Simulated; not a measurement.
# LiPH2 (triplet): one geometry, many settings at distance P1–H3 = 3.070 Å

Aim: run LiPH2 (triplet) at one geometry under a spread of methods and options, and see what each costs and gives.

Computed with an electronic-structure code, Gaussian basis. Level: the settings change from run to run.

50 further runs of the same task are left out: 33 for a known fault of the program, 10 that didn't finish, 7 set aside as unsound or not needed.

## 1. The system

The geometry derives from a PBE0/def2-TZVP stationary point (not a proven minimum). One bond is set to the value named and the two fragments are kept rigid.

4 atoms, charge 0, spin multiplicity 3.

Atoms are counted from 1 here; the program's logs count them from 0.

Bond lengths: P1–H4 1.420 Å.

## 2. HF/def2-SVPD

The input, in.yaml:

```yaml
crystal:
  periodic: [false, false, false]
  atoms:
    - {symbol: P, position_ang: [0.000000, 0.013505, 0.449926]}
    - {symbol: Li, position_ang: [0.000000, -0.014924, -2.616478]}
    - {symbol: H, position_ang: [0.000000, 1.037634, 3.344068]}
    - {symbol: H, position_ang: [0.000000, -1.349861, 0.847721]}
basis:
  gaussian: {orbitals: def2-SVPD}
magnetization: {spin_polarized: false, initial_magnetization: 2}
hamiltonian: {xc: hf}
output: {orbitals: {seedname: orbitals}}
```

Command:

```console
> dft run in.yaml --threads 1 --pin off --events-out ev --progress --plain --max-ram 2393MiB
```

Output:

```text
Functional definition: HF
  name "HF"
  cite "Fock, Z. Phys. 61, 126 (1930) doi:10.1007/BF01340294"
  parent pbe
  exchange = exact_x
  correlation = 0
542 factors; integrals over basis functions are off by at most 1.2e-3 eV
mean field evaluation 1: about -9497.9030 eV, gradient 8.0e0 eV
mean field evaluation 2: about -9497.9072 eV, gradient 8.0e0 eV
mean field evaluation 4: about -9499.1371 eV, gradient 3.9e0 eV
mean field evaluation 8: about -9499.6038 eV, gradient 1.6e0 eV
mean field evaluation 16: about -9499.6444 eV, gradient 1.4e-5 eV
mean field evaluation 32: about -9499.6393 eV, gradient 3.0e-1 eV
mean field evaluation 64: about -9498.6841 eV, gradient 1.8e0 eV
mean field evaluation 96: about -9496.9531 eV, gradient 8.4e0 eV
mean field -9499.64436127 eV, -349.1054911866 hartree, gradient 1.5e-5 eV, S^2 2.000000; 5 other end points of the search recorded, 0 dependent functions left out
reference -9499.64436127 eV, -349.1054911866 hartree; 11, 9 occupied and 41, 43 virtual orbitals, 542 factors
Total energy: -9499.64436127 eV, -349.1054911866 hartree
```

Wall time 0.9 s (1 thread of Arm Neoverse V1, shared host).

## 3. MRCISD+Q(2,8)/6-31G

in.yaml: that of step 2 with these lines changed.

```diff
@@ -8,5 +8,5 @@
 basis:
-  gaussian: {orbitals: def2-SVPD}
+  gaussian: {orbitals: 6-31G}
 magnetization: {spin_polarized: false, initial_magnetization: 2}
-hamiltonian: {xc: hf}
-output: {orbitals: {seedname: orbitals}}
+correlation: {method: fic_mrcisd_q, electrons: valence, active_space: {window: {electrons: 2, orbitals: 8}}}
+accuracy: high
```

Launched as before.

Output, cut to the lines that bear on the results:

```text
Functional definition: HF
  name "HF"
  cite "Fock, Z. Phys. 61, 126 (1930) doi:10.1007/BF01340294"
  parent pbe
[...]
561 factors; integrals over basis functions are off by at most 3.8e-9 eV
[...]
mean field -9501.55010275 eV, -349.1755258939 hartree, gradient 1.8e-8 eV, S^2 2.000000; 7 other end points of the search recorded, 0 dependent functions left out
reference -9501.55010275 eV, -349.1755258939 hartree; 11, 9 occupied and 15, 17 virtual orbitals, 561 factors
state -9501.55188084 eV, -349.1755912376 hartree
contracted CI cycle   1: correlation 0.00000000 eV, 0.0000000000 hartree, residual 8.03e0 eV
contracted CI cycle   2: correlation -1.57124553 eV, -0.0577422083 hartree, residual 1.83e0 eV
contracted CI cycle   3: correlation -1.70134507 eV, -0.0625232783 hartree, residual 8.79e-1 eV
contracted CI cycle   4: correlation -1.73492866 eV, -0.0637574524 hartree, residual 4.87e-1 eV
[...]
contracted CI cycle  12: correlation -1.74984878 eV, -0.0643057567 hartree, residual 3.05e-4 eV
contracted CI cycle  13: correlation -1.74984879 eV, -0.0643057568 hartree, residual 1.20e-4 eV
contracted CI cycle  14: correlation -1.74984879 eV, -0.0643057568 hartree, residual 4.29e-5 eV
contracted CI cycle  15: correlation -1.74984879 eV, -0.0643057568 hartree, residual 1.49e-5 eV
contracted CI cycle  16: correlation -1.74984879 eV, -0.0643057568 hartree, residual 5.75e-6 eV
contracted CI cycle  17: correlation -1.74984879 eV, -0.0643057568 hartree, residual 2.12e-6 eV
contracted CI cycle  18: correlation -1.74984879 eV, -0.0643057568 hartree, residual 7.99e-7 eV
state -9501.55184542 eV, -349.1755899362 hartree; corrected -9503.44616534 eV, -349.2452049091 hartree
state -9501.55188084 eV, -349.1755912376 hartree; corrected -9503.44684902 eV, -349.2452300339 hartree
WARN: 6 active orbitals are nearly empty or full. The corrections depend on them more than the energy does, and are more stable in an active space without them
Total energy: -9503.44684902 eV, -349.2452300339 hartree
```

Wall time 12 s (1 thread of Arm Neoverse V1, shared host).

From the report: 30 determinants; active occupations 1.00, 1.00, 0.00, 0.00, 0.00, 0.00, 0.00, 0.00. The report marks this result as in doubt.

## 4. NEVPT4(SD)(2,4)/def2-mTZVP

The input, in.yaml:

```yaml
crystal:
  periodic: [false, false, false]
  atoms:
    - {symbol: P, position_ang: [0.000000, 0.013505, 0.449926]}
    - {symbol: Li, position_ang: [0.000000, -0.014924, -2.616478]}
    - {symbol: H, position_ang: [0.000000, 1.037634, 3.344068]}
    - {symbol: H, position_ang: [0.000000, -1.349861, 0.847721]}
basis:
  gaussian: {orbitals: def2-mTZVP}
magnetization: {spin_polarized: false, initial_magnetization: 2}
hamiltonian: {pseudopotentials: {relativity: none}}
correlation: {method: fic_nevpt4_sd, electrons: outside_noble_gas, active_space: {window: {electrons: 2, orbitals: 4}, states: [{multiplicity: 3, weights: [1, 0.5]}], root: 0}}
scf: {lower_state_search: off}
```

Launched as before.

Output, cut to the lines that bear on the results:

```text
Functional definition: HF
  name "HF"
  cite "Fock, Z. Phys. 61, 126 (1930) doi:10.1007/BF01340294"
  parent pbe
[...]
573 factors; integrals over basis functions are off by at most 2.2e-7 eV
[...]
mean field -9502.64545784 eV, -349.2157794512 hartree, gradient 1.2e-6 eV, S^2 2.000000; 0 other end points of the search recorded, 0 dependent functions left out
reference -9502.64545784 eV, -349.2157794512 hartree; 11, 9 occupied and 25, 27 virtual orbitals, 573 factors
state -9502.52006507 eV, -349.2111713519 hartree
state -9500.03111212 eV, -349.1197040179 hartree
state -9502.52006507 eV, -349.2111713519 hartree; corrected -9505.89349509 eV, -349.3351426187 hartree
state -9500.03111212 eV, -349.1197040179 hartree; corrected -9503.62925052 eV, -349.2519331653 hartree
Total energy: -9505.89349509 eV, -349.3351426187 hartree
Checks for a lower state left out: stability, starts, cluster_reference, orbital_swaps, neighbouring_geometries, increment
```

Wall time 1 s (1 thread of Arm Neoverse V1, shared host).

From the report: 6 determinants; active occupations (of the averaged states) 1.00, 0.67, 0.33, 0.00.

## 5. CCSD on UHF/6-31G

The input, in.yaml:

```yaml
crystal:
  periodic: [false, false, false]
  atoms:
    - {symbol: P, position_ang: [0.000000, 0.013505, 0.449926]}
    - {symbol: Li, position_ang: [0.000000, -0.014924, -2.616478]}
    - {symbol: H, position_ang: [0.000000, 1.037634, 3.344068]}
    - {symbol: H, position_ang: [0.000000, -1.349861, 0.847721]}
basis:
  gaussian: {orbitals: 6-31G}
magnetization: {spin_polarized: true, initial_magnetization: 2}
correlation: {method: ccsd, electrons: valence}
scf: {omitted_lower_state_checks: [cluster_reference]}
output: {forces: true}
```

The command is unchanged.

Output, cut to the lines that bear on the results:

```text
Functional definition: HF
  name "HF"
  cite "Fock, Z. Phys. 61, 126 (1930) doi:10.1007/BF01340294"
  parent pbe
[...]
330 factors; integrals over basis functions are off by at most 2.5e-4 eV
[...]
mean field -9501.68102963 eV, -349.1803373680 hartree, gradient 3.8e-6 eV, S^2 2.415451; 16 other end points of the search recorded, 0 dependent functions left out
5 core orbitals not correlated: weight in the atoms' cores, before any rotation towards them, 1.000 or more for the frozen orbitals, at most 0.000 for the correlated occupied ones
reference -9501.68102963 eV, -349.1803373680 hartree; 6, 4 occupied and 15, 17 virtual orbitals, 330 factors
second order -1.13947213 eV of doubles, -0.00000000 eV of singles
cycle   1  -1.39593331 eV  change   -2.6e-1 eV  update   6.2e-2
[...]
cycle  31  -1.71553914 eV  change    1.7e-7 eV  update   2.1e-7
[...]
Total energy: -9503.39656876 eV, -349.2433822684 hartree
Atom 0 at     0.000000     0.013505     0.449926 Å, force     0.000000     1.197315    -1.156486 eV/Å
Atom 1 at     0.000000    -0.014924    -2.616478 Å, force    -0.000000    -0.085833     0.998345 eV/Å
Atom 2 at     0.000000     1.037634     3.344068 Å, force    -0.000000     0.012169     0.039965 eV/Å
Atom 3 at     0.000000    -1.349861     0.847721 Å, force    -0.000000    -1.123651     0.118175 eV/Å
Dipole moment:     0.000000    -0.048645    -1.477099 e Å
Checks for a lower state left out: cluster_reference
```

Run time: 1.5 s. Hardware: 1 thread of Arm Neoverse V1, shared host.

From the report: ⟨S²⟩ of the determinant 2.415 (pure triplet: 2.00); correlation -1.7155 eV; T1 0.075; largest double amplitude 0.10.

## 6. CCSD/6-31G

in.yaml: that of step 5 with these lines changed.

```diff
@@ -10,4 +10,4 @@
 magnetization: {spin_polarized: true, initial_magnetization: 2}
+hamiltonian: {xc: {name: PBE0}}
 correlation: {method: ccsd, electrons: valence}
 scf: {omitted_lower_state_checks: [cluster_reference]}
-output: {forces: true}
```

The command is unchanged.

Output, cut to the lines that bear on the results:

```text
Functional definition: PBE0
  name "PBE0"
  cite "Adamo & Barone, J. Chem. Phys. 110, 6158 (1999) doi:10.1063/1.478522"
  cite "Perdew, Burke & Ernzerhof, Phys. Rev. Lett. 77, 3865 (1996) doi:10.1103/PhysRevLett.77.3865"
  parent pbe
[...]
330 factors; integrals over basis functions are off by at most 2.5e-4 eV
[...]
mean field -9516.35091748 eV, -349.7194458031 hartree, gradient 8.7e-6 eV, S^2 2.009980; 5 other end points of the search recorded, 0 dependent functions left out
5 core orbitals not correlated: weight in the atoms' cores, before any rotation towards them, 1.000 or more for the frozen orbitals, at most 0.000 for the correlated occupied ones
reference -9501.44832112 eV, -349.1717854880 hartree; 6, 4 occupied and 15, 17 virtual orbitals, 330 factors
second order -1.42365566 eV of doubles, -0.08342812 eV of singles
cycle   1  -1.73608709 eV  change   -2.3e-1 eV  update   6.8e-2
[...]
cycle  19  -1.91479677 eV  change   -2.7e-6 eV  update   1.1e-5
Total energy: -9503.36311789 eV, -349.2421529715 hartree
Checks for a lower state left out: cluster_reference
```

Wall time 2.5 s (1 thread of Arm Neoverse V1, shared host).

From the report: ⟨S²⟩ of the determinant 2.010 (pure triplet: 2.00); correlation -1.9148 eV; T1 0.021; largest double amplitude 0.09. The orbitals are Kohn-Sham ones, so correlation energy and T1 don't compare with those on Hartree-Fock orbitals.

## 7. HF/def2-mTZVP

in.yaml: that of step 6 with these lines changed.

```diff
@@ -8,6 +8,5 @@
 basis:
-  gaussian: {orbitals: 6-31G}
+  gaussian: {orbitals: def2-mTZVP}
 magnetization: {spin_polarized: true, initial_magnetization: 2}
-hamiltonian: {xc: {name: PBE0}}
-correlation: {method: ccsd, electrons: valence}
-scf: {omitted_lower_state_checks: [cluster_reference]}
+hamiltonian: {xc: hf}
+output: {orbitals: {seedname: orbitals}}
```

The command is unchanged.

Output, cut to the lines that bear on the results:

```text
Functional definition: HF
  name "HF"
  cite "Fock, Z. Phys. 61, 126 (1930) doi:10.1007/BF01340294"
  parent pbe
[...]
348 factors; integrals over basis functions are off by at most 8.5e-4 eV
[...]
mean field -9502.83828944 eV, -349.2228658817 hartree, gradient 1.8e-5 eV, S^2 2.450668; 5 other end points of the search recorded, 0 dependent functions left out
reference -9502.83828944 eV, -349.2228658817 hartree; 11, 9 occupied and 25, 27 virtual orbitals, 348 factors
Total energy: -9502.83828944 eV, -349.2228658817 hartree
```

It took 0.72 s on 1 thread of Arm Neoverse V1, shared host.

From the report: ⟨S²⟩ of the determinant 2.451 (pure triplet: 2.00).

## 8. NEVPT2(4,10)/6-31G

in.yaml: that of step 7 with these lines changed.

```diff
@@ -8,5 +8,5 @@
 basis:
-  gaussian: {orbitals: def2-mTZVP}
-magnetization: {spin_polarized: true, initial_magnetization: 2}
-hamiltonian: {xc: hf}
-output: {orbitals: {seedname: orbitals}}
+  gaussian: {orbitals: 6-31G}
+magnetization: {spin_polarized: false, initial_magnetization: 2}
+correlation: {method: sc_nevpt2, electrons: outside_noble_gas, active_space: {window: {electrons: 4, orbitals: 10}}}
+accuracy: high
```

Same command.

Output:

```text
Functional definition: HF
  name "HF"
  cite "Fock, Z. Phys. 61, 126 (1930) doi:10.1007/BF01340294"
  parent pbe
  exchange = exact_x
  correlation = 0
561 factors; integrals over basis functions are off by at most 3.8e-9 eV
mean field evaluation 1: about -9499.8499 eV, gradient 7.7e0 eV
mean field evaluation 2: about -9499.8782 eV, gradient 7.8e0 eV
mean field evaluation 4: about -9500.8054 eV, gradient 3.8e0 eV
mean field evaluation 8: about -9501.4693 eV, gradient 1.6e0 eV
mean field evaluation 16: about -9501.5501 eV, gradient 1.3e-7 eV
mean field evaluation 32: about -9500.7346 eV, gradient 1.5e-8 eV
mean field evaluation 64: about -9499.8954 eV, gradient 1.1e1 eV
mean field -9501.55010275 eV, -349.1755258939 hartree, gradient 1.8e-8 eV, S^2 2.000000; 7 other end points of the search recorded, 0 dependent functions left out
reference -9501.55010275 eV, -349.1755258939 hartree; 11, 9 occupied and 15, 17 virtual orbitals, 561 factors
state -9502.15581031 eV, -349.1977852365 hartree
state -9502.15581031 eV, -349.1977852365 hartree; corrected -9503.11669520 eV, -349.2330971049 hartree
Total energy: -9503.11669520 eV, -349.2330971049 hartree
```

Run time: 13 s. Hardware: 1 thread of Arm Neoverse V1, shared host.

From the report: 1,008 determinants; active occupations 1.89, 1.00, 0.99, 0.10, 0.01, 0.00, 0.00, 0.00, 0.00, 0.00.

## 9. BCCD on ROHF/6-31G

in.yaml: that of step 8 with these lines changed.

```diff
@@ -10,3 +10,4 @@
 magnetization: {spin_polarized: false, initial_magnetization: 2}
-correlation: {method: sc_nevpt2, electrons: outside_noble_gas, active_space: {window: {electrons: 4, orbitals: 10}}}
-accuracy: high
+correlation: {method: bccd, electrons: outside_noble_gas}
+scf: {omitted_lower_state_checks: [cluster_reference]}
+output: {forces: true}
```

The command is unchanged.

Output, cut to the lines that bear on the results:

```text
Functional definition: HF
  name "HF"
  cite "Fock, Z. Phys. 61, 126 (1930) doi:10.1007/BF01340294"
  parent pbe
[...]
330 factors; integrals over basis functions are off by at most 2.5e-4 eV
[...]
mean field -9501.54995832 eV, -349.1755205863 hartree, gradient 1.6e-6 eV, S^2 2.000000; 7 other end points of the search recorded, 0 dependent functions left out
6 core orbitals not correlated: weight in the atoms' cores, before any rotation towards them, 1.000 or more for the frozen orbitals, at most 0.000 for the correlated occupied ones
reference -9501.54995832 eV, -349.1755205863 hartree; 5, 3 occupied and 15, 17 virtual orbitals, 330 factors
second order -1.32910364 eV of doubles, -0.02167560 eV of singles
cycle   1  -1.63480119 eV  change   -2.8e-1 eV  update   7.4e-2
[...]
cycle  29  -1.83132871 eV  change    4.3e-8 eV  update   2.9e-7
[...]
Total energy: -9503.38128703 eV, -349.2428206752 hartree
Atom 0 at     0.000000     0.013505     0.449926 Å, force    -0.000000     1.201401    -1.155042 eV/Å
Atom 1 at     0.000000    -0.014924    -2.616478 Å, force     0.000000    -0.085729     0.997937 eV/Å
Atom 2 at     0.000000     1.037634     3.344068 Å, force    -0.000000     0.011113     0.037435 eV/Å
Atom 3 at     0.000000    -1.349861     0.847721 Å, force    -0.000000    -1.126786     0.119671 eV/Å
Dipole moment:    -0.000000    -0.050118    -1.491380 e Å
Checks for a lower state left out: cluster_reference
```

Run time: 1.3 s. Hardware: 1 thread of Arm Neoverse V1, shared host.

From the report: correlation -1.8313 eV; largest double amplitude 0.09.

## 10. MRCISD+Q(relaxed)(4,4)/6-31G

in.yaml: that of step 9 with these lines changed.

```diff
@@ -10,4 +10,3 @@
 magnetization: {spin_polarized: false, initial_magnetization: 2}
-correlation: {method: bccd, electrons: outside_noble_gas}
-scf: {omitted_lower_state_checks: [cluster_reference]}
-output: {forces: true}
+correlation: {method: fic_mrcisd_q_relaxed, electrons: outside_noble_gas, active_space: {window: {electrons: 4, orbitals: 4}, states: [{multiplicity: 3, weights: [1, 1]}]}}
+scf: {lower_state_search: light}
```

Same command.

Output, cut to the lines that bear on the results:

```text
Functional definition: HF
  name "HF"
  cite "Fock, Z. Phys. 61, 126 (1930) doi:10.1007/BF01340294"
  parent pbe
[...]
530 factors; integrals over basis functions are off by at most 2.2e-7 eV
[...]
mean field -9501.55010274 eV, -349.1755258937 hartree, gradient 1.6e-6 eV, S^2 2.000000; 7 other end points of the search recorded, 0 dependent functions left out
reference -9501.55010274 eV, -349.1755258937 hartree; 11, 9 occupied and 15, 17 virtual orbitals, 530 factors
state -9501.81827795 eV, -349.1853811509 hartree
state -9501.14947964 eV, -349.1608032663 hartree
contracted CI cycle   1: correlation 0.00000000 eV, 0.0000000000 hartree, residual 7.46e0 eV
contracted CI cycle   2: correlation -1.37729364 eV, -0.0506146078 hartree, residual 1.47e0 eV
contracted CI cycle   3: correlation -1.47390394 eV, -0.0541649707 hartree, residual 6.98e-1 eV
[...]
contracted CI cycle   7: correlation -1.66169513 eV, -0.0610661696 hartree, residual 2.36e-2 eV
contracted CI cycle   8: correlation -1.66172240 eV, -0.0610671718 hartree, residual 1.05e-2 eV
contracted CI cycle   9: correlation -1.66172853 eV, -0.0610673972 hartree, residual 4.47e-3 eV
contracted CI cycle  10: correlation -1.66172938 eV, -0.0610674282 hartree, residual 1.55e-3 eV
contracted CI cycle  11: correlation -1.66172947 eV, -0.0610674316 hartree, residual 5.71e-4 eV
contracted CI cycle  12: correlation -1.66172948 eV, -0.0610674321 hartree, residual 2.26e-4 eV
state -9500.69465425 eV, -349.1440887414 hartree; corrected -9502.48639972 eV, -349.2099341732 hartree
state -9501.81827795 eV, -349.1853811509 hartree; corrected -9503.41844277 eV, -349.2441861236 hartree
state -9501.14947964 eV, -349.1608032663 hartree; corrected -9502.52782678 eV, -349.2114565896 hartree
the orbitals are reached from those of the next higher spin: the first search ends at -9501.29833845 eV, -349.1662737266 hartree
Total energy: -9502.97313478 eV, -349.2278213566 hartree
```

It took 1.5 s on 1 thread of Arm Neoverse V1, shared host.

From the report: 18 determinants; active occupations (of the averaged states) 1.43, 1.00, 0.99, 0.58.

## 11. The runs in one table

Where basis and cores are those of an earlier FCI/6-31G run (-9503.4459 eV), and the state is the same kind, the miss against it is given. † marks a result that the program doubts.

| level | correlated | functions | energy (eV) | from FCI (meV) | time |
| --- | --- | --- | --- | --- | --- |
| HF/def2-SVPD |  | 52 | -9499.6444 |  | 0.9 s |
| MRCISD+Q(2,8)/6-31G † | valence | 26 | -9503.4468 |  | 12 s |
| NEVPT4(SD)(2,4)/def2-mTZVP (lowest root of an average) | outside noble gas | 36 | -9505.8935 |  | 1 s |
| CCSD on UHF/6-31G | valence | 26 | -9503.3966 |  | 1.5 s |
| CCSD/6-31G (on PBE0 orbitals) | valence | 26 | -9503.3631 |  | 2.5 s |
| HF/def2-mTZVP |  | 36 | -9502.8383 |  | 0.72 s |
| NEVPT2(4,10)/6-31G | outside noble gas | 26 | -9503.1167 | 329.2 | 13 s |
| BCCD on ROHF/6-31G | outside noble gas | 26 | -9503.3813 | 64.6 | 1.3 s |
| MRCISD+Q(relaxed)(4,4)/6-31G (mean of several states) | outside noble gas | 26 | -9502.9731 |  | 1.5 s |

## 12. What came out

```
quantity                     value
    runs                         9
quickest     HF/def2-mTZVP, 0.72 s
 slowest  NEVPT2(4,10)/6-31G, 13 s
```

**Reading.** Total energies in different bases, with other cores or another treatment of relativity can't be set against each other. NEVPT2(4,10)/6-31G took 18 times as long as HF/def2-mTZVP; the jobs differ in more than the method. Among the correlated runs with a miss given, it spans +65 to +329 meV.
